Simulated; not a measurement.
With plane-wave PAW r²SCAN, MgS in the rock salt structure (Fm-3m) relaxes to a = 5.203 Å. Mg has 6 nearest neighbours from 2.60 Å (octahedral); S has 6 nearest neighbours from 2.60 Å (octahedral). Against the elements it lies at -1.68 eV/atom, with no fitted shifts.

It is gapped at this level: 3.46 eV (indirect). The valence maximum lies at Γ and the conduction minimum at X (3 equivalent valleys). HSE06 on the same cell gives 3.80 eV. The electron mass is 0.30, 0.30, 0.52 mₑ (principal values).

An equation-of-state fit gives a bulk modulus of 79.8 GPa. The relaxed-ion elastic constants in GPa are C11 = 151, C12 = 44.1, C44 = 60.3. The elastic constants imply a Debye temperature near 588 K. Bader charges are Mg +1.71, S -1.71 e.

Measured, for comparison: a (Å) 5.188 [static lattice; 0 K; as given in Tamar Goldzak, Xiao Wang, Hong-Zhou Ye et al., The Journal of Chemical Physics (2022), arXiv:2208.04865] against 5.203; B₀ (GPa) 81.0 [static lattice; 0 K; as given in Tamar Goldzak, Xiao Wang, Hong-Zhou Ye et al., The Journal of Chemical Physics (2022), arXiv:2208.04865] against 79.8; ΔH_f (eV/atom) -1.79 [room temperature; 298 K; as given in Yubo Zhang, Daniil A. Kitchaev, Julia Yang et al., npj Computational Materials (2018), doi:10.1038/s41524-018-0065-z] against -1.68. The calculation is for a static lattice.

Symmetry was held in the r²SCAN relaxation. The references are the lowest solids computed at this level, not always the standard phases.

Potentials: the later of the program's two PAW sets.
